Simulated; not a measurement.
# AlH+ (doublet): correlated methods under varied settings at distance Al1–H2 = 1.424 Å

What do other methods and options give for AlH+ (doublet) at this geometry, and how long do they take?

Computed with an electronic-structure code, Gaussian basis. Level: the settings change from run to run.

27 further runs of the same task are left out: 4 for a known fault of the program, 17 that didn't finish, 6 set aside as unsound or not needed.

### 1 The geometry

The geometry derives from a PBE0/def2-TZVP stationary point (not a proven minimum). One bond is set to the value named and the two fragments are kept rigid.

2 atoms, charge 1, spin multiplicity 2.

Atoms are counted from 1 here; the program's logs count them from 0.

Bond lengths: Al1–H2 1.424 Å.

### 2 NEVPT4(SD)(1,6)/6-31G

in.yaml reads:

```yaml
crystal:
  periodic: [false, false, false]
  atoms:
    - {symbol: Al, position_ang: [0.000000, 0.000000, 0.000000]}
    - {symbol: H, position_ang: [0.000000, 0.000000, 1.424000]}
basis:
  gaussian: {orbitals: 6-31G}
total_charge: 1
magnetization: {spin_polarized: false, initial_magnetization: 1}
correlation: {method: fic_nevpt4_sd, electrons: valence, active_space: {window: {electrons: 1, orbitals: 6}}}
```

On the command line:

```
dft run in.yaml --threads 1 --pin off --events-out ev --progress --plain --max-ram 2393MiB
```

What it wrote:

```text
Functional definition: HF
  name "HF"
  cite "Fock, Z. Phys. 61, 126 (1930) doi:10.1007/BF01340294"
  parent pbe
  exchange = exact_x
  correlation = 0
170 factors; integrals over basis functions are off by at most 1.3e-4 eV
mean field evaluation 1: about -6588.8369 eV, gradient 4.7e0 eV
mean field evaluation 2: about -6588.8374 eV, gradient 4.7e0 eV
mean field evaluation 4: about -6589.2422 eV, gradient 7.9e-1 eV
mean field evaluation 8: about -6589.2605 eV, gradient 7.0e-4 eV
mean field -6589.26050788 eV, -242.1508573035 hartree, gradient 1.5e-6 eV, S^2 0.750000; 0 other end points of the search recorded, 0 dependent functions left out
reference -6589.26050788 eV, -242.1508573035 hartree; 7, 6 occupied and 8, 9 virtual orbitals, 170 factors
state -6589.26050788 eV, -242.1508573035 hartree
state -6589.26050788 eV, -242.1508573035 hartree; corrected -6589.97789492 eV, -242.1772207909 hartree
WARN: 5 active orbitals are nearly empty or full. The corrections depend on them more than the energy does, and are more stable in an active space without them
Total energy: -6589.97789492 eV, -242.1772207909 hartree
```

It took 0.39 s on 1 thread of Arm Neoverse V2, shared host.

From the report: 3 determinants; active occupations 1.00, 0.00, 0.00, 0.00, 0.00, 0.00. The report marks this result as in doubt.

### 3 CCSD(T) on ROHF/cc-pVDZ

in.yaml reads:

```yaml
crystal:
  periodic: [false, false, false]
  atoms:
    - {symbol: Al, position_ang: [0.000000, 0.000000, 0.000000]}
    - {symbol: H, position_ang: [0.000000, 0.000000, 1.424000]}
basis:
  gaussian: {orbitals: cc-pVDZ}
total_charge: 1
magnetization: {spin_polarized: false, initial_magnetization: 1}
correlation: {method: ccsd_t, electrons: all}
```

Launched as before.

What it wrote, cut to the lines that bear on the results:

```text
Functional definition: HF
  name "HF"
  cite "Fock, Z. Phys. 61, 126 (1930) doi:10.1007/BF01340294"
  parent pbe
[...]
224 factors; integrals over basis functions are off by at most 1.4e-3 eV
[...]
mean field -6589.99431808 eV, -242.1778243309 hartree, gradient 1.4e-6 eV, S^2 0.750000; 0 other end points of the search recorded, 0 dependent functions left out
reference -6589.99431808 eV, -242.1778243309 hartree; 7, 6 occupied and 16, 17 virtual orbitals, 224 factors
second order -0.89612495 eV of doubles, -0.02474355 eV of singles
cycle   1  -1.12520333 eV  change   -2.0e-1 eV  update   4.2e-2
[...]
cycle   8  -1.25280661 eV  change    1.2e-5 eV  update   1.2e-5
perturbative correction -0.01772415 eV, -0.0006513504 hartree
Total energy: -6591.26484883 eV, -242.2245154749 hartree
```

Wall time 0.27 s (1 thread of Arm Neoverse V2, shared host).

From the report: correlation -1.2705 eV; T1 0.018; largest double amplitude 0.06.

### 4 CCSDT(Q)/B on ROHF/def2-TZVP

in.yaml reads:

```yaml
crystal:
  periodic: [false, false, false]
  atoms:
    - {symbol: Al, position_ang: [0.000000, 0.000000, 0.000000]}
    - {symbol: H, position_ang: [0.000000, 0.000000, 1.424000]}
basis:
  gaussian: {orbitals: def2-TZVP}
total_charge: 1
magnetization: {spin_polarized: false, initial_magnetization: 1}
correlation: {method: ccsdt_q_b, electrons: valence, diis_vectors: 2}
scf: {lower_state_search: light}
```

Launched as before.

What it wrote, cut to the lines that bear on the results:

```text
Functional definition: HF
  name "HF"
  cite "Fock, Z. Phys. 61, 126 (1930) doi:10.1007/BF01340294"
  parent pbe
[...]
483 factors; integrals over basis functions are off by at most 2.3e-7 eV
[...]
mean field -6590.10329960 eV, -242.1818293277 hartree, gradient 2.2e-6 eV, S^2 0.750000; 0 other end points of the search recorded, 0 dependent functions left out
5 core orbitals not correlated: weight in the atoms' cores, before any rotation towards them, 1.000 or more for the frozen orbitals, at most 0.000 for the correlated occupied ones
reference -6590.10329960 eV, -242.1818293277 hartree; 2, 1 occupied and 36, 37 virtual orbitals, 483 factors
second order -0.85480405 eV of doubles, -0.02379938 eV of singles
cycle   1  -1.08009389 eV  change   -2.0e-1 eV  update   4.3e-2
[...]
cycle  18  -1.22784398 eV  change   -1.6e-7 eV  update   1.1e-7
perturbative correction 0.00000000 eV, 0.0000000000 hartree
Total energy: -6591.33114358 eV, -242.2269517617 hartree
```

Wall time 2.9 s (1 thread of Arm Neoverse V2, shared host).

From the report: correlation -1.2278 eV; T1 0.038; largest double amplitude 0.06.

### 5 CCSDT(Q) on UHF/x2c-TZVPPall

in.yaml reads:

```yaml
crystal:
  periodic: [false, false, false]
  atoms:
    - {symbol: Al, position_ang: [0.000000, 0.000000, 0.000000]}
    - {symbol: H, position_ang: [0.000000, 0.000000, 1.424000]}
basis:
  gaussian: {orbitals: x2c-TZVPPall}
total_charge: 1
magnetization: {spin_polarized: true, initial_magnetization: 1}
correlation: {method: ccsdt_q, electrons: outside_noble_gas}
accuracy: high
```

The command is unchanged.

What it wrote, cut to the lines that bear on the results:

```text
Functional definition: HF
  name "HF"
  cite "Fock, Z. Phys. 61, 126 (1930) doi:10.1007/BF01340294"
  parent pbe
[...]
715 factors; integrals over basis functions are off by at most 3.8e-9 eV
[...]
mean field -6602.02330774 eV, -242.6198815474 hartree, gradient 8.3e-8 eV, S^2 0.762472; 0 other end points of the search recorded, 0 dependent functions left out
5 core orbitals not correlated: weight in the atoms' cores, before any rotation towards them, 1.000 or more for the frozen orbitals, at most 0.000 for the correlated occupied ones
reference -6602.02330774 eV, -242.6198815474 hartree; 2, 1 occupied and 49, 50 virtual orbitals, 715 factors
second order -0.90938602 eV of doubles, -0.00000000 eV of singles
cycle   1  -1.09549142 eV  change   -1.9e-1 eV  update   4.0e-2
[...]
cycle  18  -1.22730862 eV  change   1.0e-10 eV  update  3.3e-10
perturbative correction 0.00000000 eV, 0.0000000000 hartree
Total energy: -6603.25061636 eV, -242.6649843071 hartree
Relativity: scalar
```

It took 7.5 s on 1 thread of Arm Neoverse V2, shared host.

From the report: ⟨S²⟩ of the determinant 0.762 (pure doublet: 0.75); correlation -1.2273 eV; T1 0.018; largest double amplitude 0.06.

### 6 CCSDT(Q) on UHF/cc-pVTZ

in.yaml reads:

```yaml
crystal:
  periodic: [false, false, false]
  atoms:
    - {symbol: Al, position_ang: [0.000000, 0.000000, 0.000000]}
    - {symbol: H, position_ang: [0.000000, 0.000000, 1.424000]}
basis:
  gaussian: {orbitals: cc-pVTZ}
total_charge: 1
magnetization: {spin_polarized: true, initial_magnetization: 1}
correlation: {method: ccsdt_q, electrons: valence}
output: {forces: true}
```

The command is unchanged.

What it wrote, cut to the lines that bear on the results:

```text
Functional definition: HF
  name "HF"
  cite "Fock, Z. Phys. 61, 126 (1930) doi:10.1007/BF01340294"
  parent pbe
[...]
516 factors; integrals over basis functions are off by at most 1.8e-7 eV
[...]
mean field -6590.26854772 eV, -242.1879020842 hartree, gradient 3.9e-6 eV, S^2 0.762338; 0 other end points of the search recorded, 0 dependent functions left out
5 core orbitals not correlated: weight in the atoms' cores, before any rotation towards them, 1.000 or more for the frozen orbitals, at most 0.000 for the correlated occupied ones
reference -6590.26854772 eV, -242.1879020842 hartree; 2, 1 occupied and 41, 42 virtual orbitals, 516 factors
second order -0.91337826 eV of doubles, -0.00000000 eV of singles
cycle   1  -1.10038000 eV  change   -1.9e-1 eV  update   4.0e-2
[...]
cycle  12  -1.23226103 eV  change   -1.2e-8 eV  update   1.6e-7
perturbative correction 0.00000000 eV, 0.0000000000 hartree
[...]
Total energy: -6591.50080875 eV, -242.2331868418 hartree
Atom 0 at     0.000000     0.000000     0.000000 Å, force    -0.000000    -0.000000    -3.136349 eV/Å
Atom 1 at     0.000000     0.000000     1.424000 Å, force    -0.000000     0.000000     3.136349 eV/Å
Dipole moment:    -0.000000    -0.000000    -0.152025 e Å
```

Run time: 12 s. Hardware: 1 thread of Arm Neoverse V2, shared host; peak memory 0.36 GiB.

From the report: ⟨S²⟩ of the determinant 0.762 (pure doublet: 0.75); correlation -1.2323 eV; T1 0.018; largest double amplitude 0.05.

### 7 All runs side by side

 † marks a result that the program doubts.

| level | correlated | functions | energy (eV) | time |
| --- | --- | --- | --- | --- |
| NEVPT4(SD)(1,6)/6-31G † | valence | 15 | -6589.9779 | 0.39 s |
| CCSD(T) on ROHF/cc-pVDZ | all | 23 | -6591.2648 | 0.27 s |
| CCSDT(Q)/B on ROHF/def2-TZVP | valence | 43 | -6591.3311 | 2.9 s |
| CCSDT(Q) on UHF/x2c-TZVPPall | outside noble gas | 56 | -6603.2506 | 7.5 s |
| CCSDT(Q) on UHF/cc-pVTZ | valence | 48 | -6591.5008 | 12 s |

### 8 Results

| quantity | value |
| --- | --- |
| runs | 5 |
| quickest | CCSD(T) on ROHF/cc-pVDZ, 0.27 s |
| slowest | CCSDT(Q) on UHF/cc-pVTZ, 12 s |

**Reading.** Total energies in different bases, with other cores or another treatment of relativity can't be set against each other. CCSDT(Q) on UHF/cc-pVTZ took 43 times as long as CCSD(T) on ROHF/cc-pVDZ; the jobs differ in more than the method.
